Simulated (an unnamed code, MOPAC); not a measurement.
## Zinc-blende ZnS: properties by level of theory

Reference values: lattice constant a 5.41 Å (measured, room temperature, not corrected to a static lattice; as tabulated in Albrecht et al. (1997), arXiv:cond-mat/9706128); bulk modulus 77.1 GPa (measured, temperature not stated, not corrected to a static lattice, our sources range from 74.5 to 77.1; as tabulated in Toher et al. (2017), arXiv:1611.05714).

```csv
level (code),lattice parameter a (Å),bulk modulus (GPa)
PM3 semi-empirical Hartree-Fock (MOPAC),5.587,123
PBEsol (unnamed code),?,78.9
RPBE (unnamed code),5.512,?
Hartree–Fock (unnamed code),5.588,69.3
```

Fill in the missing entries.


- PBEsol (unnamed code), lattice parameter a (Å): 5.356
- RPBE (unnamed code), bulk modulus (GPa): 62.0

Differences from the reference values (errors of the level alone only where the reference is corrected to a static lattice):

| level | lattice constant a (%) | bulk modulus (%) |
|---|---|---|
| PM3 semi-empirical Hartree-Fock (MOPAC) | +3.27 | +60 |
| PBEsol | -1.00 | +2.3 |
| RPBE | +1.89 | -19.6 |
| Hartree–Fock | +3.29 | -10.1 |

Nearest: lattice constant a, not ranked (reference at room or unstated temperature); bulk modulus, not ranked (reference at room or unstated temperature).

Caveats: the cell's volume is about a tenth larger than the measured one, which is the level's own overestimate (Hartree–Fock and PM3); the method was fitted mainly to molecules (PM3 semi-empirical Hartree-Fock (MOPAC)); the run uses a supercell at the zone centre in place of a k mesh (PM3 semi-empirical Hartree-Fock (MOPAC)). The unnamed code's density-functional and Hartree–Fock values are scalar-relativistic unless marked +SOC, with PAW data made under PBE.

Differences are worked out from the printed values.
